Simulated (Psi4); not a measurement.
# NO2 (nitrogen dioxide) at UB3LYP/cc-pVTZ

What is the energy change on altering one bond length of NO2 (nitrogen dioxide) at UB3LYP/cc-pVTZ? 

The results are computed with Psi4 1.11.

2 further runs of the same task are left out: 2 set aside as unsound or not needed.

**Measured values to compare with.**

From NIST CCCBDB, for the gas: dipole moment 0.32 D.

The results are compared with them further down.

## Step 1: Starting point

NO2: 3 atoms, total charge 0, spin state doublet. As SMILES, `[O]N=O`. The coordinates come from a PBE0-D4/def2-TZVP relaxation.

Bond lengths: O1–N2 1.183 Å, N2–O3 1.183 Å. Angles: O1–N2–O3 134.8°.

## Step 2: A single-point energy at UB3LYP/cc-pVTZ

input.json reads:

```json
{
 "schema_name": "qcschema_input",
 "schema_version": 1,
 "molecule": {
  "schema_name": "qcschema_molecule",
  "schema_version": 2,
  "symbols": ["O", "N", "O"],
  "geometry": [0.39638895, -2.04504271, 0.00117163, -0.50166559, -0.0172154, -0.27569214, 0.10523885, 2.06225812, 0.27452051],
  "molecular_charge": 0,
  "molecular_multiplicity": 2,
  "fix_symmetry": "c1"
 },
 "driver": "energy",
 "model": {
  "method": "b3lyp",
  "basis": "cc-pVTZ"
 },
 "keywords": {
  "reference": "uks",
  "puream": true,
  "e_convergence": 1e-09,
  "d_convergence": 1e-08,
  "scf_type": "pk",
  "dft_radial_points": 99,
  "dft_spherical_points": 590,
  "maxiter": 100,
  "scf_properties": ["MULLIKEN_CHARGES", "WIBERG_LOWDIN_INDICES", "LOWDIN_CHARGES"]
 }
}
```

Run with:

```
$ psi4 --qcschema input.json -n 1 --memory 2200MB
```

stdout, cut to the lines that bear on the results:

```text
[...]
  Running in c1 symmetry.
[...]
  Nuclear repulsion =   65.620562330016966
[...]
  Multiplicity = 2
[...]
  Nalpha       = 12
  Nbeta        = 11
[...]
    Number of basis functions: 90
[...]
   @UKS iter   1:  -205.07266837933105   -1.15263e-01   5.80008e-03 ADIIS/DIIS
[...]
   @UKS iter  11:  -205.15568615137087   -2.50679e-11   9.70163e-09 DIIS
[...]
   @S^2 Observed:                7.534412325E-01
[...]
    Orbital Energies [Eh]
    ---------------------
    Alpha Occupied:
       1A    -19.242677     2A    -19.242669     3A    -14.566030
       4A     -1.300504     5A     -1.152545     6A     -0.680667
       7A     -0.590105     8A     -0.581133     9A     -0.580738
      10A     -0.390624    11A     -0.386519    12A     -0.287576
    Alpha Virtual:
      13A     -0.087450    14A      0.195728    15A      0.287880
      16A      0.380320    17A      0.392877    18A      0.394040
      19A      0.474517    20A      0.531203    21A      0.572331
      22A      0.579800    23A      0.607476    24A      0.642620
      25A      0.645836    26A      0.907786    27A      0.908705
[...]
  @UKS Final Energy:  -205.15568615137087
   => Energetics <=
    Nuclear Repulsion Energy =             65.6205623300169663
    One-Electron Energy =                -410.1380468709176057
    Two-Electron Energy =                 158.7495645668178952
    DFT Exchange-Correlation Energy =     -19.3877661772881318
    Empirical Dispersion Energy =           0.0000000000000000
    VV10 Nonlocal Energy =                  0.0000000000000000
    Total Energy =                       -205.1556861513708725
[...]
 Multipole Moments:
 ------------------------------------------------------------------------------------
     Multipole            Electronic (a.u.)      Nuclear  (a.u.)        Total (a.u.)
 ------------------------------------------------------------------------------------
 L = 1.  Multiply by 2.5417464519 to convert [e a0] to [Debye]
 Dipole X            :         -0.1325136            0.0022473           -0.1302663
 Dipole Y            :         -0.0040107            0.0000679           -0.0039428
 Dipole Z            :          0.0000000            0.0000000            0.0000000
 Magnitude           :                                                    0.1303260
[...]
  Mulliken Charges: (a.u.)
   Center  Symbol    Alpha    Beta     Spin     Total
       1     O     4.20014  3.93535  0.26479 -0.13549
       2     N     3.59971  3.12930  0.47041  0.27099
       3     O     4.20015  3.93535  0.26479 -0.13550
   Total alpha = 12.00000, Total beta = 11.00000, Total charge =  0.00000
  Lowdin Charges: (a.u.)
   Center  Symbol    Alpha    Beta     Spin     Total
       1     O     4.09319  3.82571  0.26748  0.08110
       2     N     3.81362  3.34858  0.46505 -0.16220
       3     O     4.09319  3.82571  0.26748  0.08110
[...]
```

The result, in JSON:

```text
{
 "driver": "energy",
 "model": {
  "method": "b3lyp",
  "basis": "cc-pVTZ"
 },
 "success": true,
 "return_result": -205.15568615137087,
 "properties": {
  "calcinfo_nbasis": 90,
  "calcinfo_nmo": 90,
  "calcinfo_nalpha": 12,
  "calcinfo_nbeta": 11,
  "calcinfo_natom": 3,
  "nuclear_repulsion_energy": 65.62056233001697,
  "return_energy": -205.15568615137087,
  "scf_one_electron_energy": -410.1380468709176,
  "scf_two_electron_energy": 158.7495645668179,
  "scf_xc_energy": -19.387766177288132,
  "scf_dipole_moment": [-0.13026630262066424, -0.003942845669183008, 3.4271422414717e-15],
  "scf_total_energy": -205.15568615137087,
  "scf_iterations": 11
 }
}
```

It took 11 s on 1 thread of AMD EPYC 9R45 (Zen 5), shared host; peak memory 0.74 GiB.

## Step 3: The distorted shape: energy and gradient at UB3LYP/cc-pVTZ

job.in reads:

```
memory 2200 mb

molecule mol {
  0 2
  O
  N 1 1.182713
  O 2 1.5375 1 134.7938
  symmetry c1
}

set globals {
  basis                cc-pVTZ
  reference            uks
  puream               true
  e_convergence        1e-09
  d_convergence        1e-08
  scf_type             pk
  dft_radial_points    99
  dft_spherical_points 590
  maxiter              100
}

E, wfn = gradient('b3lyp', return_wfn=True)
oeprop(wfn, 'QUADRUPOLE', 'WIBERG_LOWDIN_INDICES', 'DIPOLE', title='B3LYP')
```

Run with:

```
$ psi4 -i job.in -o job.out -n 1
```

job.out, cut to the lines that bear on the results:

```text
[...]
  Running in c1 symmetry.
[...]
  Nuclear repulsion =   57.796277627886340
[...]
  Multiplicity = 2
[...]
  Nalpha       = 12
  Nbeta        = 11
[...]
    Number of basis functions: 90
[...]
   @UKS iter   1:  -204.94784080075269   -5.01672e-01   6.79365e-03 ADIIS/DIIS
[...]
   @UKS iter  17:  -205.09517457478208   -1.30456e-11   7.18178e-09 DIIS
[...]
   @S^2 Observed:                7.669094035E-01
[...]
  @UKS Final Energy:  -205.09517457478208
   => Energetics <=
    Nuclear Repulsion Energy =             57.7962776278863402
    One-Electron Energy =                -394.8548703232198704
    Two-Electron Energy =                 151.1881079886500459
    DFT Exchange-Correlation Energy =     -19.2246898680986149
    Empirical Dispersion Energy =           0.0000000000000000
    VV10 Nonlocal Energy =                  0.0000000000000000
    Total Energy =                       -205.0951745747820780
[...]
  -Total Gradient:
     Atom            X                  Y                   Z
    ------   -----------------  -----------------  -----------------
       1       -0.016937621641     0.068575261152     0.000000000000
       2       -0.045294379593     0.011573238014    -0.000000000000
       3        0.062230183200    -0.080148697031     0.000000000000
[...]
 Multipole Moments:
 ------------------------------------------------------------------------------------
     Multipole            Electronic (a.u.)      Nuclear  (a.u.)        Total (a.u.)
 ------------------------------------------------------------------------------------
 L = 1.  Multiply by 2.5417464519 to convert [e a0] to [Debye]
 Dipole X            :         -0.2689830            0.0026983           -0.2662847
 Dipole Y            :          0.4128995            0.0002460            0.4131454
 Dipole Z            :         -0.0000000            0.0000000           -0.0000000
 Magnitude           :                                                    0.4915249
 L = 2.  Multiply by 1.3450342976 to convert [e a0^2] to [Debye ang]
 Quadrupole XX       :        -33.8625476           22.1802338          -11.6823138
 Quadrupole XY       :         35.1997072          -34.8440716            0.3556356
[...]
```

It took 19 s on 1 thread of AMD EPYC 9R45 (Zen 5), shared host; peak memory 0.73 GiB.

## Step 4: Results

Level: UB3LYP/cc-pVTZ.

| quantity | value |
| --- | --- |
| first shape: total energy | -205.15569 Eh |
| first shape: dipole moment | 0.33 D |
| first shape: HOMO energy (highest over α and β) | -7.83 eV |
| first shape: LUMO energy (lowest over α and β) | -3.89 eV |
| first shape: ⟨S²⟩ | 0.753 |
| distorted shape: total energy | -205.09517 Eh |
| distorted shape: dipole moment | 1.25 D |
| distorted shape: HOMO energy (highest over α and β) | -8.87 eV |
| distorted shape: LUMO energy (lowest over α and β) | -4.82 eV |
| distorted shape: ⟨S²⟩ | 0.767 |
| distorted shape: largest force on an atom | 5.218 eV/Å |
| energy change with the N2–O3 bond stretched from 1.183 to 1.538 Å | 1.647 eV |

What this shows: With the N2–O3 bond stretched from 1.183 to 1.538 Å the energy rises by 1.65 eV (159 kJ/mol). The first shape isn't relaxed at this level, so the change isn't measured from a minimum. The measured dipole moment is 0.32 D (NIST CCCBDB); the computed value is 0.01 D (4 %) too high.
